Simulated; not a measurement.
According to plane-wave PAW PBE, TiCo in the CsCl type structure (Pm-3m) relaxes to a = 2.986 Å. Against the elements it lies at -0.40 eV/atom, with no fitted shifts.

Electronic character: metallic (no gap). The magnetic state found is ferromagnetic. The net moment is 0.44 μB per atom.

The bulk modulus is 163 GPa. The relaxed-ion elastic constants in GPa are C11 = 244, C12 = 123, C44 = 66.0. The elastic constants imply a Debye temperature near 435 K. Bader charges are Ti +1.19, Co -1.19 e.

Measured, for comparison: a (Å) 2.995 [room temperature; as given in arXiv:1910.09660] against 2.986; B₀ (GPa) 154 [room temperature; as given in arXiv:1910.09660] against 163; ΔH_f (eV/atom) -0.43 [room temperature; 298 K; as given in Amanda Wang, Ryan Kingsbury, Matthew McDermott et al., Scientific Reports (2021), doi:10.1038/s41598-021-94550-5] against -0.40. The calculation is for a static lattice.

The PBE relaxation kept the symmetry of its start. Spin order of the final state: ferromagnetic, chosen from 3 collinear starts compared on coarse meshes (ties went to the first, and starts can fall back to one state), not a proven ground state. As this level gives no gap, shear constants depend on the k-mesh and smearing (Fermi–Dirac, 0.1 eV here). The references are the lowest solids computed at this level, not always the standard phases.

Potentials: the later of the program's two PAW sets.
